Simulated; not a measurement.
# CH₂N (doublet): from Hartree-Fock to the top rungs at distance N1–C2 = 4.247 Å, cc-pVDZ, part 2 of 2

Gaussian basis; cc-pVDZ, core rule «outside noble gas», up to 2 orbitals frozen.

### Step 7. CCSDT(Q) on UHF

Contents of in.yaml:

```yaml
crystal:
  periodic: [false, false, false]
  atoms:
    - {symbol: N, position_ang: [0.000000, 0.000000, 2.166205]}
    - {symbol: C, position_ang: [0.000000, 0.000000, -2.080795]}
    - {symbol: H, position_ang: [0.000000, -0.937350, -2.653724]}
    - {symbol: H, position_ang: [0.000000, 0.937349, -2.653724]}
basis:
  gaussian: {orbitals: cc-pVDZ}
magnetization: {spin_polarized: true, initial_magnetization: 1}
correlation: {method: ccsdt_q, electrons: outside_noble_gas}
```

Launch:

```console
dft run in.yaml --threads 1 --pin off --events-out ev --progress --plain --max-ram 2393MiB
```

Output, shortened:

```text
Functional definition: HF
  name "HF"
  cite "Fock, Z. Phys. 61, 126 (1930) doi:10.1007/BF01340294"
  parent pbe
[...]
640 factors; integrals over basis functions are off by at most 1.5e-7 eV
[...]
mean field -2539.20964944 eV, -93.3142334787 hartree, gradient 2.3e-6 eV, S^2 2.766358; 19 other end points of the search recorded, 0 dependent functions left out
determinant -2539.20964944 eV, -93.3142334787 hartree, with singles and doubles -2544.65729300 eV, -93.5144306871 hartree
determinant -2537.54645090 eV, -93.2531120599 hartree, with singles and doubles -2543.62496811 eV, -93.4764934471 hartree
determinant -2537.54637869 eV, -93.2531094061 hartree, with singles and doubles -2543.62507919 eV, -93.4764975293 hartree
determinant -2537.54469343 eV, -93.2530474741 hartree, with singles and doubles -2543.62675220 eV, -93.4765590112 hartree
[...]
determinant -2536.27207773 eV, -93.2062797096 hartree, with singles and doubles -2542.81308856 eV, -93.4466574240 hartree
determinant -2536.27204309 eV, -93.2062784367 hartree, with singles and doubles -2542.81319567 eV, -93.4466613601 hartree
determinant -2536.27074919 eV, -93.2062308866 hartree, with singles and doubles -2542.80420122 eV, -93.4463308203 hartree
determinant -2534.18072968 eV, -93.1294240862 hartree, with singles and doubles -2540.86882783 eV, -93.3752071601 hartree
2 core orbitals not correlated: weight in the atoms' cores, before any rotation towards them, 1.000 or more for the frozen orbitals, at most 0.000 for the correlated occupied ones
reference -2539.20964944 eV, -93.3142334787 hartree; 6, 5 occupied and 30, 31 virtual orbitals, 640 factors
second order -4.46336731 eV of doubles, -0.00000000 eV of singles
cycle   1  -5.21623199 eV  change   -7.5e-1 eV  update   5.0e-2
[...]
cycle   8  -5.52779716 eV  change    3.1e-8 eV  update   1.3e-6
perturbative correction -0.00285395 eV, -0.0001048807 hartree
Total energy: -2544.74030055 eV, -93.5174811582 hartree
```

Wall time 40 s (1 thread of Intel Xeon 6975P-C, shared host); peak memory 0.39 GiB.

From the report: ⟨S²⟩ of the determinant 2.766 (pure doublet: 0.75); correlation -5.5307 eV; T1 0.007; largest double amplitude 0.04. The determinant is far from a pure spin state, so its energy mixes those of several spin states (harmless only where they are near-degenerate, as at dissociation).

### Step 8. CASSCF and MRCISD+Q, 3 electrons in 3 orbitals

Edit in.yaml of step 7 so:

```diff
@@ -9,3 +9,3 @@
   gaussian: {orbitals: cc-pVDZ}
-magnetization: {spin_polarized: true, initial_magnetization: 1}
-correlation: {method: ccsdt_q, electrons: outside_noble_gas}
+magnetization: {spin_polarized: false, initial_magnetization: 1}
+correlation: {method: fic_mrcisd_q, electrons: outside_noble_gas, active_space: {window: {electrons: 3, orbitals: 3}}}
```

Launched as before.

Output, shortened:

```text
Functional definition: HF
  name "HF"
  cite "Fock, Z. Phys. 61, 126 (1930) doi:10.1007/BF01340294"
  parent pbe
[...]
357 factors; integrals over basis functions are off by at most 6.3e-4 eV
[...]
mean field -2534.08725769 eV, -93.1259890542 hartree, gradient 1.6e-6 eV, S^2 0.750000; 24 other end points of the search recorded, 0 dependent functions left out
reference -2534.08725769 eV, -93.1259890542 hartree; 8, 7 occupied and 30, 31 virtual orbitals, 357 factors
state -2535.21063156 eV, -93.1672722822 hartree
contracted CI cycle   1: correlation 0.00000000 eV, 0.0000000000 hartree, residual 2.12e1 eV
contracted CI cycle   2: correlation -5.65551544 eV, -0.2078363588 hartree, residual 2.57e0 eV
contracted CI cycle   3: correlation -5.77708860 eV, -0.2123040902 hartree, residual 7.08e-1 eV
contracted CI cycle   4: correlation -5.79346884 eV, -0.2129060528 hartree, residual 4.69e-1 eV
[...]
contracted CI cycle   7: correlation -5.82044250 eV, -0.2138973165 hartree, residual 1.00e-1 eV
contracted CI cycle   8: correlation -5.82068297 eV, -0.2139061537 hartree, residual 5.24e-2 eV
contracted CI cycle   9: correlation -5.82073105 eV, -0.2139079206 hartree, residual 2.06e-2 eV
contracted CI cycle  10: correlation -5.82073772 eV, -0.2139081657 hartree, residual 7.48e-3 eV
contracted CI cycle  11: correlation -5.82073864 eV, -0.2139081997 hartree, residual 3.49e-3 eV
contracted CI cycle  12: correlation -5.82073887 eV, -0.2139082081 hartree, residual 1.71e-3 eV
contracted CI cycle  13: correlation -5.82073892 eV, -0.2139082099 hartree, residual 7.64e-4 eV
state -2534.64458382 eV, -93.1464704117 hartree; corrected -2541.05596315 eV, -93.3820842560 hartree
state -2535.21063156 eV, -93.1672722822 hartree; corrected -2541.61013785 eV, -93.4024498008 hartree
[...]
the orbitals are reached from a further start. From the first start the search ends at -2534.62488602 eV, -93.1457465309 hartree
Total energy: -2541.61013785 eV, -93.4024498008 hartree
```

Wall time 8 s (1 thread of Intel Xeon 6975P-C, shared host).

From the report: 5 determinants; active occupations 1.00, 1.00, 1.00.

### Step 9. CASSCF and NEVPT2, 3 electrons in 3 orbitals

Edit in.yaml of step 8 so:

```diff
@@ -10,2 +10,2 @@
 magnetization: {spin_polarized: false, initial_magnetization: 1}
-correlation: {method: fic_mrcisd_q, electrons: outside_noble_gas, active_space: {window: {electrons: 3, orbitals: 3}}}
+correlation: {method: sc_nevpt2, electrons: outside_noble_gas, active_space: {window: {electrons: 3, orbitals: 3}}}
```

Launched as before.

Output, shortened:

```text
Functional definition: HF
  name "HF"
  cite "Fock, Z. Phys. 61, 126 (1930) doi:10.1007/BF01340294"
  parent pbe
[...]
357 factors; integrals over basis functions are off by at most 6.3e-4 eV
[...]
mean field -2534.08725769 eV, -93.1259890542 hartree, gradient 1.6e-6 eV, S^2 0.750000; 24 other end points of the search recorded, 0 dependent functions left out
reference -2534.08725769 eV, -93.1259890542 hartree; 8, 7 occupied and 30, 31 virtual orbitals, 357 factors
state -2535.21063156 eV, -93.1672722822 hartree
state -2535.21063156 eV, -93.1672722822 hartree; corrected -2540.16924935 eV, -93.3494981251 hartree
state -2534.98654403 eV, -93.1590372175 hartree
state -2534.98654403 eV, -93.1590372175 hartree; corrected -2540.15231204 eV, -93.3488756904 hartree
state -2535.21063156 eV, -93.1672722822 hartree; corrected -2540.16924935 eV, -93.3494981251 hartree
state -2534.62516744 eV, -93.1457568726 hartree
state -2534.62516744 eV, -93.1457568726 hartree; corrected -2539.52397518 eV, -93.3257847368 hartree
state -2535.21063156 eV, -93.1672722822 hartree; corrected -2540.16924935 eV, -93.3494981251 hartree
state -2534.64458382 eV, -93.1464704117 hartree
state -2534.64458382 eV, -93.1464704117 hartree; corrected -2539.51837844 eV, -93.3255790605 hartree
state -2535.21063156 eV, -93.1672722822 hartree; corrected -2540.16924935 eV, -93.3494981251 hartree
[...]
the orbitals are reached from a further start. From the first start the search ends at -2534.62488602 eV, -93.1457465309 hartree
Total energy: -2540.16924935 eV, -93.3494981251 hartree
```

It took 6.5 s on 1 thread of Intel Xeon 6975P-C, shared host.

From the report: 5 determinants; active occupations 1.00, 1.00, 1.00.

### Step 10. CASSCF and MRCISD+Q, 11 electrons in 10 orbitals

Edit in.yaml of step 9 so:

```diff
@@ -10,2 +10,2 @@
 magnetization: {spin_polarized: false, initial_magnetization: 1}
-correlation: {method: sc_nevpt2, electrons: outside_noble_gas, active_space: {window: {electrons: 3, orbitals: 3}}}
+correlation: {method: fic_mrcisd_q, electrons: outside_noble_gas, active_space: {window: {electrons: 11, orbitals: 10}, shells: [{species: C, l: s, shell: 2}, {species: C, l: p, shell: 2}, {species: H, l: s, shell: 1}, {species: "N", l: s, shell: 2}, {species: "N", l: p, shell: 2}]}}
```

Launched as before.

Output, shortened:

```text
Functional definition: HF
  name "HF"
  cite "Fock, Z. Phys. 61, 126 (1930) doi:10.1007/BF01340294"
  parent pbe
[...]
640 factors; integrals over basis functions are off by at most 1.5e-7 eV
[...]
mean field -2534.08727561 eV, -93.1259897125 hartree, gradient 1.6e-6 eV, S^2 0.750000; 24 other end points of the search recorded, 0 dependent functions left out
reference -2534.08727561 eV, -93.1259897125 hartree; 8, 7 occupied and 30, 31 virtual orbitals, 640 factors
state -2540.07367432 eV, -93.3459858073 hartree
contracted CI cycle   1: correlation 0.00000000 eV, 0.0000000000 hartree, residual 1.89e1 eV
contracted CI cycle   2: correlation -4.31715355 eV, -0.1586524668 hartree, residual 2.86e0 eV
contracted CI cycle   3: correlation -4.41322992 eV, -0.1621832080 hartree, residual 4.87e-1 eV
contracted CI cycle   4: correlation -4.41644604 eV, -0.1623013983 hartree, residual 1.07e-1 eV
contracted CI cycle   5: correlation -4.41658928 eV, -0.1623066624 hartree, residual 2.28e-2 eV
contracted CI cycle   6: correlation -4.41659580 eV, -0.1623069021 hartree, residual 4.93e-3 eV
contracted CI cycle   7: correlation -4.41659608 eV, -0.1623069124 hartree, residual 9.80e-4 eV
state -2540.07367432 eV, -93.3459858073 hartree; corrected -2544.75158258 eV, -93.5178957651 hartree
Total energy: -2544.75158258 eV, -93.5178957651 hartree
Checks for a lower state left out: starts, orbital_swaps
```

It took 14 s on 1 thread of Intel Xeon 6975P-C, shared host; peak memory 0.56 GiB.

From the report: 13,328 determinants; active occupations 2.00, 1.98, 1.97, 1.03, 1.00, 1.00, 1.00, 0.97, 0.02, 0.02.

### Step 11. CASSCF and NEVPT2, 11 electrons in 10 orbitals

Contents of in.yaml:

```yaml
crystal:
  periodic: [false, false, false]
  atoms:
    - {symbol: N, position_ang: [0.000000, 0.000000, 2.166205]}
    - {symbol: C, position_ang: [0.000000, 0.000000, -2.080795]}
    - {symbol: H, position_ang: [0.000000, -0.937350, -2.653724]}
    - {symbol: H, position_ang: [0.000000, 0.937349, -2.653724]}
basis:
  gaussian: {orbitals: cc-pVDZ}
magnetization: {spin_polarized: false, initial_magnetization: 1}
correlation: {method: sc_nevpt2, electrons: outside_noble_gas, active_space: {window: {electrons: 11, orbitals: 10}, shells: [{species: C, l: s, shell: 2}, {species: C, l: p, shell: 2}, {species: H, l: s, shell: 1}, {species: "N", l: s, shell: 2}, {species: "N", l: p, shell: 2}]}}
```

Same command.

Output, shortened:

```text
Functional definition: HF
  name "HF"
  cite "Fock, Z. Phys. 61, 126 (1930) doi:10.1007/BF01340294"
  parent pbe
[...]
640 factors; integrals over basis functions are off by at most 1.5e-7 eV
[...]
mean field -2534.08727561 eV, -93.1259897125 hartree, gradient 1.6e-6 eV, S^2 0.750000; 24 other end points of the search recorded, 0 dependent functions left out
reference -2534.08727561 eV, -93.1259897125 hartree; 8, 7 occupied and 30, 31 virtual orbitals, 640 factors
state -2540.07367432 eV, -93.3459858073 hartree
state -2540.07367432 eV, -93.3459858073 hartree; corrected -2543.72551814 eV, -93.4801885927 hartree
Total energy: -2543.72551814 eV, -93.4801885927 hartree
Checks for a lower state left out: starts, orbital_swaps
```

Wall time 6.5 s (1 thread of Intel Xeon 6975P-C, shared host).

From the report: 13,328 determinants; active occupations 2.00, 1.98, 1.97, 1.03, 1.00, 1.00, 1.00, 0.97, 0.02, 0.02.

### Step 12. Natural occupations

Natural occupations of the CASSCF valence state about the gap (report; correlated orbitals 2 to 10): 1.981, 1.974, 1.026, 1.003, 1.000, 0.997, 0.975, 0.023, 0.021. The count of effectively unpaired electrons, Σ n²(2 − n)², is 5.01; a single determinant of this spin has 1.

### Step 13. The ladder

No level here is safe as a reference; UCCSDT(Q) serves as a yardstick only. Rows without a time come out of other runs: HF, MP2 and CCSD of CCSD(T), CCSDT of CCSDT(Q), CASSCF and MRCISD of the multireference runs.

Differences are taken before rounding.

```csv
method,energy from the lowest RHF (kJ/mol),from UCCSDT(Q) (kJ/mol),time
RHF,0.0,+1027.9,
UHF,-494.2,+533.6,
RMP2,-510.3,+517.5,
UMP2,-924.9,+103.0,
CISD,-598.5,+429.3,3.3 s
RCCSD,-665.6,+362.3,
UCCSD,-1019.9,+8.0,
RCCSD(T),-690.4,+337.4,7.5 s
UCCSD(T),-1026.2,+1.6,5.5 s
BCCD(T),-690.3,+337.5,9 s
UCCSDT,-1027.6,+0.3,
UCCSDT(Q),-1027.9,0,40 s
CASSCF pair,-108.4,+919.5,
NEVPT2 pair,-586.8,+441.0,6.5 s
MRCISD pair,-668.7,+359.1,
MRCISD+Q pair,-725.8,+302.0,8 s
CASSCF valence,-577.6,+450.3,
NEVPT2 valence,-930.0,+97.9,6.5 s
MRCISD valence,-1003.7,+24.1,
MRCISD+Q valence,-1029.0,-1.1,14 s
```

Among the levels timed on like hardware and quicker than the yardstick, those that no quicker one beats, quickest first: CISD (3.3 s, +429.3 kJ/mol); UCCSD(T) (5.5 s, +1.6 kJ/mol); MRCISD+Q valence (14 s, -1.1 kJ/mol).

The program flags RCCSD(T), BCCD(T) as in doubt (see the logs), so those rows may rest on another solution; read them beside their warnings.

### Step 14. What came out

The summary covers parts 1 to 2.

```
                      quantity          value
UCCSDT(Q) below the RHF energy    -10.6530 eV
           RMP2 from UCCSDT(Q)  +517.5 kJ/mol
           UMP2 from UCCSDT(Q)  +103.0 kJ/mol
          RCCSD from UCCSDT(Q)  +362.3 kJ/mol
       RCCSD(T) from UCCSDT(Q)  +337.4 kJ/mol
       UCCSD(T) from UCCSDT(Q)    +1.6 kJ/mol
    NEVPT2 pair from UCCSDT(Q)  +441.0 kJ/mol
  MRCISD+Q pair from UCCSDT(Q)  +302.0 kJ/mol
 NEVPT2 valence from UCCSDT(Q)   +97.9 kJ/mol
                 T1 diagnostic          0.010
effectively unpaired electrons           5.01
```

RCCSD(T) lands +337.4 kJ/mol from the yardstick (32.8 % of the correlation energy). CCSD(T) misses by +337.4 kJ/mol on the restricted determinant and by +1.6 kJ/mol on the unrestricted one; the two need not hold the same state or core. With 5.0 effectively unpaired electrons against 1 the state is strongly multireference. Warnings: spin contamination.
